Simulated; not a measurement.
Results of PBE-D3(BJ) (PAW) for rock-salt RbI.

Numerical settings: plane-wave cutoff 520 eV, 8×8×8 k mesh, Fermi–Dirac smearing 0.01 eV, scalar-relativistic PAW data made under PBE.

Energies at three volumes about the minimum:

```csv
V (Å³/atom),E − E_lowest (meV/atom)
48.081,0.72
49.062,0.00
50.043,0.67
```

### Question
Fit a parabola by hand: where is the minimum, what lattice constant follows, and what is the bulk modulus?

### Answer
Slopes: (0.00 − 0.72)/(49.062 − 48.081) = -0.734 and (0.67 − 0.00)/(50.043 − 49.062) = 0.683 meV/Å³. Curvature E″ = 2 × (0.683 − (-0.734))/(50.043 − 48.081) = 1.444 meV/Å⁶. From the middle of the first interval, the slope vanishes at V0 = 48.5715 − (-0.734)/1.444 = 49.080 Å³/atom. B = V0 E″ = 49.080 × 1.444 meV/Å³ × 0.1602 GPa per meV/Å³ = 11.4 GPa. With 8 atoms in the cube, a = (8 × 49.080)^(1/3) = 7.323 Å. The full Birch–Murnaghan fit to all volumes gives V0 = 49.059 Å³/atom and B0 = 11.3 GPa.

Measured, for comparison: bulk modulus 13.1 GPa (4 K, zero-point motion not removed; as tabulated in Doll and Stoll (1998), arXiv:cond-mat/9801031); lattice constant a 7.263 Å (low temperature, zero-point motion not removed; as tabulated in Doll and Stoll (1998), arXiv:cond-mat/9801031). Computed (rounded) less measured: bulk modulus -14 %.

The program is a quantum-chemistry and plane-wave code.
